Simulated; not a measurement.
According to plane-wave PAW HSE06, Se in the trigonal Se type structure (P3_121) relaxes to a = 4.862 Å, c = 4.884 Å. Se has 2 nearest neighbours from 2.35 Å (bent).

It is gapped at this level: 2.43 eV (indirect). The valence maximum lies at L and the conduction minimum at H (2 equivalent valleys).

The bulk modulus is 3.0 GPa.

Measured, for comparison: gap (eV) 1.95 [optical gap; temperature not stated; as given in Hadeel Moustafa, Jiban Kangsabanik, Fabian Bertoldo et al., Physical Review Materials (2024), arXiv:2306.05092] against 2.43 (no spin–orbit coupling). The calculation is for a static lattice.

Its axis ratio c/a = 1.00 departs by over 6 % from that of the usual cell of this phase: HSE06 has no dispersion term, which helps to bind the chains to each other, so they move apart. The HSE06 relaxation kept the symmetry of its start; whether a distortion lowers the energy is not shown. The volume lies over 15 % above that of the usual cell of this phase, for the same reason. The gap and the bulk modulus are those of this swollen cell, so the gap's difference from measurement isn't that of HSE06 at the measured structure. The hybrid was solved on a coarse mesh, the path and, where they were found, the r²SCAN edge points; its band edges are the extreme levels among these. Spin–orbit coupling is left out wherever it is not named.

Potentials: the later of the program's two PAW sets.
